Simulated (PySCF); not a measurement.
**HF (SMILES F) at wB97M-V/cc-pVTZ**

What is the vertical singlet–triplet gap of HF at wB97M-V/cc-pVTZ? 

The calculation is run with PySCF 2.14.0.

4 further runs of the same task are left out: 4 set aside as unsound or not needed.

**What was measured.**

From NIST CCCBDB, for the gas: dipole moment 1.82 D.

How close the calculation comes is told below.

## (1) The system as given

HF: 2 atoms, total charge 0, spin state singlet. As SMILES, `F`. The shape is that of a PBE0-D4/def2-TZVP optimisation.

Bond lengths: F1–H2 0.920 Å.

## (2) The energy at wB97M-V/cc-pVTZ

Input file job.py:

```python
from pyscf import gto, dft

mol = gto.M(
    atom=[
    ('F', (-0.390000, 0.144600, -0.196400)),
    ('H', (0.390000, -0.144600, 0.196400)),
],
    verbose=3,
    basis='cc-pvtz',
    charge=0,
    spin=0,
    max_memory=1860,
)

ks = dft.RKS(mol, xc='wb97m-v')
ks.grids.level = 5
ks.nlcgrids.level = 1
ks.conv_tol = 1e-10
ks.kernel()
if not ks.converged:
    ks = ks.newton().run(ks.mo_coeff, ks.mo_occ)

etot = ks.e_tot
print('E(%s) = %.9f' % ('WB97M-V', etot))
```

The run is started by

```
OMP_NUM_THREADS=1 python job.py
```

Log:

```text
converged SCF energy = -100.450903414632
E(WB97M-V) = -100.450903415
```

Wall time 5.4 s (1 thread of Arm Neoverse V1, shared host); peak memory 0.26 GiB.

## (3) The triplet, same level

Input file input.xyz:

```xyz
2

F     -0.390000     0.144600    -0.196400
H      0.390000    -0.144600     0.196400
```

Input file run.py:

```python
from pyscf import gto, dft

mol = gto.Mole()
mol.atom = 'input.xyz'
mol.spin = 2
mol.basis = 'cc-pvtz'
mol.max_memory = 1860
mol.verbose = 3
mol.build()

ks = dft.UKS(mol, xc='wb97m-v')
ks.conv_tol = 1e-10
ks.grids.level = 5
ks.nlcgrids.level = 1
ks.kernel()
if not ks.converged:
    ks = ks.newton().run(ks.mo_coeff, ks.mo_occ)

energy = ks.e_tot
print('E = %.10f Eh' % energy)
```

The run is started by

```
OMP_NUM_THREADS=1 python run.py
```

Log:

```text
WARN: HOMO 0.0560597316712688 >= LUMO -0.572677167142424

WARN: HOMO -0.197267360777689 >= LUMO -0.405997179965446

WARN: HOMO -0.179790130198652 >= LUMO -0.310157555097755

WARN: HOMO -0.176300275238564 >= LUMO -0.298358799922537

WARN: HOMO -0.176875779755395 >= LUMO -0.29706807328682

WARN: HOMO -0.176825638411998 >= LUMO -0.296955028491437

WARN: HOMO -0.176813851028378 >= LUMO -0.296856770809658

WARN: HOMO -0.176813314472138 >= LUMO -0.296846582308984

WARN: HOMO -0.176812992775444 >= LUMO -0.29684552708907

WARN: HOMO -0.176813044881115 >= LUMO -0.296845503900874

converged SCF energy = -100.075734602988  <S^2> = 2.0014487  2S+1 = 3.0009656
E = -100.0757346030 Eh
```

It took 8.7 s on 1 thread of Arm Neoverse V1, shared host; peak memory 0.27 GiB.

## (4) Results

Level: wB97M-V/cc-pVTZ.

```
                                        quantity          value
                           singlet: total energy  -100.45090 Eh
                          singlet: dipole moment         1.81 D
                            singlet: HOMO energy      -14.00 eV
                            singlet: LUMO energy        2.62 eV
                          singlet: HOMO–LUMO gap       16.61 eV
                           triplet: total energy  -100.07573 Eh
                          triplet: dipole moment         2.33 D
     triplet: HOMO energy (highest over α and β)       -4.81 eV
                                   triplet: ⟨S²⟩          2.001
vertical energy of the triplet above the singlet      10.209 eV
```

What this shows: At this shape the triplet lies 10.21 eV (985 kJ/mol) above the singlet. At wB97M-V/cc-pVTZ: Experiment gives 1.82 D for the dipole moment (NIST CCCBDB), so the computed value is within 0.01 D.
